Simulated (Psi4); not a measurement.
# HSE06/aug-cc-pVTZ run of HNC (hydrogen isocyanide)

What is the vertical ionisation energy of HNC (hydrogen isocyanide) at HSE06/aug-cc-pVTZ? 

The results are computed with Psi4 1.11.

**What was measured.**

NIST CCCBDB quotes, for the gas: dipole moment 3.05 D.

How close the calculation comes is told below.

**1. The structure to begin with**

HNC has 3 atoms, charge 0, and is taken as a singlet. As SMILES, `[C-]#[NH+]`. The coordinates come from a PBE0-D4/def2-TZVP relaxation.

Bond lengths: C1–N2 1.163 Å, N2–H3 0.997 Å. Angles: C1–N2–H3 180.0°.

**2. Energy and gradient at HSE06/aug-cc-pVTZ**

Contents of run.py:

```python
import psi4

psi4.set_memory('1600 MB')
psi4.set_num_threads(1)
psi4.set_output_file('chn.out', False)

molecule = psi4.geometry("""
C     -0.623470     0.883520    -0.241540
N      0.031410    -0.044070     0.012200
H      0.592060    -0.839450     0.229340
symmetry c1
no_reorient
no_com
""")

options = {'basis': 'aug-cc-pVTZ', 'puream': True, 'e_convergence': 1e-09, 'd_convergence': 1e-08, 'scf_type': 'pk', 'dft_radial_points': 99, 'dft_spherical_points': 590}
psi4.set_options(options)

energy_value = psi4.gradient("HSE06")
print('gradient / Eh bohr^-1')
print(energy_value.np.round(6))
```

Run with:

```
python run.py
```

chn.out:

```text
[...]
  Running in c1 symmetry.
[...]
  Nuclear repulsion =   24.287414571477516
[...]
  Multiplicity = 1
[...]
  Nalpha       = 7
  Nbeta        = 7
[...]
    Number of basis functions: 115
[...]
   @RKS iter   1:   -93.17672225298267   -4.09350e-01   5.36009e-03 DIIS/ADIIS
[...]
   @RKS iter   9:   -93.33074771080703   -3.06954e-12   5.32114e-09 DIIS
[...]
    Orbital Energies [Eh]
    ---------------------
    Doubly Occupied:
       1A    -14.415740     2A    -10.268525     3A     -0.968092
       4A     -0.675376     5A     -0.386414     6A     -0.386414
       7A     -0.323011
[...]
  @RKS Final Energy:   -93.33074771080703
   => Energetics <=
    Nuclear Repulsion Energy =             24.2874145714775160
    One-Electron Energy =                -173.3917558061065733
    Two-Electron Energy =                  65.4687600544762347
    DFT Exchange-Correlation Energy =      -9.6951665306542019
    Empirical Dispersion Energy =           0.0000000000000000
    VV10 Nonlocal Energy =                  0.0000000000000000
    Total Energy =                        -93.3307477108070316
[...]
 Multipole Moments:
 ------------------------------------------------------------------------------------
     Multipole            Electronic (a.u.)      Nuclear  (a.u.)        Total (a.u.)
 ------------------------------------------------------------------------------------
 L = 1.  Multiply by 2.5417464519 to convert [e a0] to [Debye]
 Dipole X            :          6.2162591           -5.5348000            0.6814592
 Dipole Y            :         -8.8145817            7.8483727           -0.9662090
 Dipole Z            :          2.4078636           -2.1438943            0.2639693
 Magnitude           :                                                    1.2114562
[...]
  -Total Gradient:
     Atom            X                  Y                   Z
    ------   -----------------  -----------------  -----------------
       1       -0.000144376838     0.000190319303    -0.000056948865
       2       -0.000321648815     0.000487457627    -0.000122359676
       3        0.000482202613    -0.000700677429     0.000185577394
[...]
```

Standard output:

```text
gradient / Eh bohr^-1
[[-1.44e-04  1.90e-04 -5.70e-05]
 [-3.22e-04  4.87e-04 -1.22e-04]
 [ 4.82e-04 -7.01e-04  1.86e-04]]
```

Run time: 56 s. Hardware: 1 thread of Intel Xeon at 2.70GHz, shared host; peak memory 0.84 GiB.

**3. The doublet cation: the energy at UHSE06/aug-cc-pVTZ**

Contents of job.inp:

```
memory 1600 mb

molecule m {
  1 2
  C     -0.623470     0.883520    -0.241540
  N      0.031410    -0.044070     0.012200
  H      0.592060    -0.839450     0.229340
  symmetry c1
}

set basis aug-cc-pVTZ
set reference uks
set puream true
set e_convergence 1e-09
set d_convergence 1e-08
set scf_type pk
set dft_radial_points 99
set dft_spherical_points 590
set maxiter 100

E, wfn = energy("hse06", return_wfn=True)
```

Run with:

```
psi4 -i job.inp -o job.out -n 1
```

job.out:

```text
[...]
  Running in c1 symmetry.
[...]
  Nuclear repulsion =   24.287414571477516
[...]
  Multiplicity = 2
[...]
  Nalpha       = 7
  Nbeta        = 6
[...]
    Number of basis functions: 115
[...]
   @UKS iter   1:   -92.74015717645146    2.72151e-02   5.40446e-03 DIIS/ADIIS
[...]
   @UKS iter  11:   -92.88834489811525   -6.84963e-12   6.38004e-09 DIIS
[...]
   @S^2 Observed:                7.941744013E-01
[...]
    Orbital Energies [Eh]
    ---------------------
    Alpha Occupied:
       1A    -14.783009     2A    -10.724004     3A     -1.316142
       4A     -1.000216     5A     -0.797869     6A     -0.730338
       7A     -0.730338
    Alpha Virtual:
       8A     -0.361441     9A     -0.361441    10A     -0.197034
      11A     -0.159907    12A     -0.119833    13A     -0.119833
      14A     -0.105825    15A     -0.058402    16A     -0.045094
      17A     -0.045094    18A     -0.011708    19A     -0.011708
      20A     -0.002004    21A      0.030450    22A      0.061321
      23A      0.061321    24A      0.105552    25A      0.115059
[...]
  @UKS Final Energy:   -92.88834489811525
   => Energetics <=
    Nuclear Repulsion Energy =             24.2874145714775160
    One-Electron Energy =                -168.2329536203348539
    Two-Electron Energy =                  60.4911761519267870
    DFT Exchange-Correlation Energy =      -9.4339820011846918
    Empirical Dispersion Energy =           0.0000000000000000
    VV10 Nonlocal Energy =                  0.0000000000000000
    Total Energy =                        -92.8883448981152355
[...]
 Multipole Moments:
 ------------------------------------------------------------------------------------
     Multipole            Electronic (a.u.)      Nuclear  (a.u.)        Total (a.u.)
 ------------------------------------------------------------------------------------
 L = 1.  Multiply by 2.5417464519 to convert [e a0] to [Debye]
 Dipole X            :         -0.7126583            0.8312849            0.1186266
 Dipole Y            :          0.9469632           -1.1052905           -0.1583273
 Dipole Z            :          0.0000000            0.0000000            0.0000000
 Magnitude           :                                                    0.1978378
[...]
```

Wall time 36 s (1 thread of Intel Xeon at 2.70GHz, shared host); peak memory 0.85 GiB.

**4. Summary of results**

At HSE06/aug-cc-pVTZ:

```
                                          quantity         value
                         singlet HNC: total energy  -93.33075 Eh
                        singlet HNC: dipole moment        3.08 D
                          singlet HNC: HOMO energy      -8.79 eV
                          singlet HNC: LUMO energy      -0.40 eV
                        singlet HNC: HOMO–LUMO gap       8.38 eV
             singlet HNC: largest force on an atom    0.045 eV/Å
                      doublet cation: total energy  -92.88834 Eh
doublet cation: HOMO energy (highest over α and β)     -19.68 eV
 doublet cation: LUMO energy (lowest over α and β)     -14.97 eV
                              doublet cation: ⟨S²⟩         0.794
vertical ionisation energy (to the doublet cation)     12.038 eV
```

The vertical ionisation energy comes to 12.04 eV (278 kcal/mol). −ε(HOMO) before ionisation, 8.79 eV, is 3.25 eV below this ionisation energy. At HSE06/aug-cc-pVTZ: Experiment gives 3.05 D for the dipole moment (NIST CCCBDB), so the computed value is 0.03 D (1.0 %) too high.
